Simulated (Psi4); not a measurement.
**SiH3Cl (chlorosilane) at M06-L/aug-cc-pVDZ**

Aim: the energy change on altering one bond length of SiH3Cl (chlorosilane) at M06-L/aug-cc-pVDZ, from 2 runs. Input form: a Python script.

Program for the calculation: Psi4 1.11.

6 further runs of the same task are left out: 4 that didn't finish, 2 set aside as unsound or not needed.

**Experimental background.**

From NIST CCCBDB, for the gas: dipole moment 1.31 D.

The runs below are set against these values where they give the same quantity.

### 1 The structure to begin with

The species is SiH3Cl (5 atoms), meant as a singlet with charge 0. As SMILES, `[SiH3]Cl`. Geometry: relaxed at PBE0-D4/def2-TZVP.

Bond lengths: Si1–Cl2 2.054 Å, Si1–H3 1.481 Å, Si1–H4 1.481 Å, Si1–H5 1.481 Å. Angles: Cl2–Si1–H3 108.5°, Cl2–Si1–H4 108.5°, Cl2–Si1–H5 108.5°, H3–Si1–H4 110.4°, H3–Si1–H5 110.4°, H4–Si1–H5 110.4°.

### 2 The energy at M06-L/aug-cc-pVDZ

File run.py:

```python
import psi4

psi4.set_memory(1600000000)
psi4.set_num_threads(1)
psi4.set_output_file('psi4.out', False)

m = psi4.geometry("""
Si    -0.21164933     0.03514891    -0.05839254
Cl     3.47388353    -0.97037436     0.62342065
H     -1.79694057    -0.92275327     2.03920346
H     -1.01043656    -1.10681259    -2.48480088
H     -0.36055974     2.82589645    -0.19785433
units bohr
symmetry c1
no_reorient
no_com
""")

options = {'basis': 'aug-cc-pVDZ', 'puream': True, 'e_convergence': 1e-09, 'd_convergence': 1e-08, 'scf_type': 'pk', 'dft_radial_points': 99, 'dft_spherical_points': 590}
psi4.set_options(options)

result = psi4.energy("M06-L")
print(f'M06-L energy: {result:.10f} Eh')
```

On the command line:

```console
python run.py
```

psi4.out (excerpt; [...] marks lines left out):

```text
[...]
  Running in c1 symmetry.
[...]
  Nuclear repulsion =   86.337218276030725
[...]
  Multiplicity = 1
[...]
  Nalpha       = 17
  Nbeta        = 17
[...]
    Number of basis functions: 81
[...]
   @RKS iter   1:  -751.48613125351812   -2.34126e-01   3.32220e-03 DIIS/ADIIS
[...]
   @RKS iter  10:  -751.53458699328769   -1.13687e-11   5.42983e-09 DIIS
[...]
    Orbital Energies [Eh]
    ---------------------
    Doubly Occupied:
       1A   -101.188784     2A    -65.887461     3A     -9.411762
       4A     -7.117126     5A     -7.110049     6A     -7.110049
       7A     -5.291140     8A     -3.603285     9A     -3.598611
      10A     -3.598611    11A     -0.799765    12A     -0.519439
      13A     -0.370679    14A     -0.357328    15A     -0.357318
      16A     -0.292583    17A     -0.292577
[...]
  @RKS Final Energy:  -751.53458699328769
   => Energetics <=
    Nuclear Repulsion Energy =             86.3372182760307254
    One-Electron Energy =               -1210.2284215637016587
    Two-Electron Energy =                 422.6850442633092939
    DFT Exchange-Correlation Energy =     -50.3284279689258582
    Empirical Dispersion Energy =           0.0000000000000000
    VV10 Nonlocal Energy =                  0.0000000000000000
    Total Energy =                       -751.5345869932876894
[...]
 Multipole Moments:
 ------------------------------------------------------------------------------------
     Multipole            Electronic (a.u.)      Nuclear  (a.u.)        Total (a.u.)
 ------------------------------------------------------------------------------------
 L = 1.  Multiply by 2.5417464519 to convert [e a0] to [Debye]
 Dipole X            :        -53.4722267           52.9249925           -0.5472342
 Dipole Y            :         15.3572827          -15.2079488            0.1493340
 Dipole Z            :         -9.2385143            9.1372037           -0.1013106
 Magnitude           :                                                    0.5762202
[...]
```

Standard output:

```text
M06-L energy: -751.5345869933 Eh
```

Run time: 40 s. Hardware: 1 thread of Intel Xeon Platinum 8259CL at 2.50GHz (Skylake/Cascade Lake), shared host; peak memory 0.98 GiB.

### 3 The distorted shape: energy and forces at M06-L/aug-cc-pVDZ

File clh3si.xyz:

```xyz
5
ClH3Si
Si    -0.017442    -1.753530     0.057658
Cl     1.932858    -2.285630     0.418458
H     -0.856342    -2.260430     1.167658
H     -0.440142    -2.357830    -1.226342
H     -0.190800     1.495400    -0.104700
```

File job.py:

```python
import psi4

psi4.set_memory('1600 MB')
psi4.set_num_threads(1)
psi4.set_output_file('output.dat', False)

with open('clh3si.xyz') as f:
    atoms = ''.join(f.readlines()[2:])
molecule = psi4.geometry('0 1\n' + atoms + 'symmetry c1')

psi4.set_options({
    'puream': True,
    'e_convergence': 1e-09,
    'd_convergence': 1e-08,
    'scf_type': 'pk',
    'dft_radial_points': 99,
    'dft_spherical_points': 590,
})

energy_value, wavefunction = psi4.gradient("m06-l/aug-cc-pVDZ", return_wfn=True)
psi4.oeprop(wavefunction, "MAYER_INDICES", "DIPOLE", "LOWDIN_CHARGES")
print('gradient / Eh bohr^-1')
print(energy_value.np.round(6))
print(f'energy = {wavefunction.energy():.10f} Eh')
```

On the command line:

```console
python job.py
```

output.dat (excerpt; [...] marks lines left out):

```text
[...]
  Running in c1 symmetry.
[...]
  Nuclear repulsion =   82.380996144496038
[...]
  Multiplicity = 1
[...]
  Nalpha       = 17
  Nbeta        = 17
[...]
    Number of basis functions: 81
[...]
   @RKS iter   1:  -751.23165162030284   -1.39880e-01   4.44978e-03 DIIS/ADIIS
[...]
   @RKS iter  15:  -751.37187405107773   -2.87514e-10   8.81412e-09 DIIS
[...]
  @RKS Final Energy:  -751.37187405107773
   => Energetics <=
    Nuclear Repulsion Energy =             82.3809961444960379
    One-Electron Energy =               -1201.3395144489006725
    Two-Electron Energy =                 417.7158908294820208
    DFT Exchange-Correlation Energy =     -50.1292465761551895
    Empirical Dispersion Energy =           0.0000000000000000
    VV10 Nonlocal Energy =                  0.0000000000000000
    Total Energy =                       -751.3718740510777252
[...]
  -Total Gradient:
     Atom            X                  Y                   Z
    ------   -----------------  -----------------  -----------------
       1        0.003718282884    -0.021346841829     0.001481262762
       2       -0.003956493117    -0.000543220046    -0.000663108178
       3        0.001280724784    -0.003650573352    -0.003966934070
       4       -0.000174738638    -0.003292823301     0.004473091055
       5       -0.000980346381     0.028806069822    -0.001342555465
[...]
 Multipole Moments:
 ------------------------------------------------------------------------------------
     Multipole            Electronic (a.u.)      Nuclear  (a.u.)        Total (a.u.)
 ------------------------------------------------------------------------------------
 L = 1.  Multiply by 2.5417464519 to convert [e a0] to [Debye]
 Dipole X            :          4.7593433           -5.0721876           -0.3128443
 Dipole Y            :         -3.8747020            2.9696938           -0.9050082
 Dipole Z            :          0.9850971           -1.0027239           -0.0176268
 Magnitude           :                                                    0.9577172
[...]
```

On the terminal:

```text
gradient / Eh bohr^-1
[[ 0.003718 -0.021347  0.001481]
 [-0.003956 -0.000543 -0.000663]
 [ 0.001281 -0.003651 -0.003967]
 [-0.000175 -0.003293  0.004473]
 [-0.00098   0.028806 -0.001343]]
energy = -751.3718740511 Eh
```

Wall time 82 s (1 thread of Intel Xeon Platinum 8259CL at 2.50GHz (Skylake/Cascade Lake), shared host); peak memory 1.2 GiB.

### 4 Summary of results

Level: M06-L/aug-cc-pVDZ.

| quantity | value |
| --- | --- |
| first shape: total energy | -751.53459 Eh |
| first shape: dipole moment | 1.46 D |
| first shape: HOMO energy | -7.96 eV |
| first shape: LUMO energy | -0.53 eV |
| first shape: HOMO–LUMO gap | 7.43 eV |
| distorted shape: total energy | -751.37187 Eh |
| distorted shape: dipole moment | 2.43 D |
| distorted shape: HOMO energy | -6.08 eV |
| distorted shape: LUMO energy | -4.56 eV |
| distorted shape: HOMO–LUMO gap | 1.52 eV |
| distorted shape: largest force on an atom | 1.484 eV/Å |
| energy change with the Si1–H5 bond stretched from 1.481 to 3.258 Å | 4.428 eV |

One bond (distorted shape) is far stretched, which a spin-restricted single reference describes badly; a broken-symmetry solution may lie lower. With the Si1–H5 bond stretched from 1.481 to 3.258 Å the energy rises by 4.43 eV (102 kcal/mol). The first shape isn't relaxed at this level, so the change isn't measured from a minimum. A restricted reference can't describe the breaking bond well at this length. The measured dipole moment is 1.31 D (NIST CCCBDB); the computed value is 0.15 D (12 %) too high.
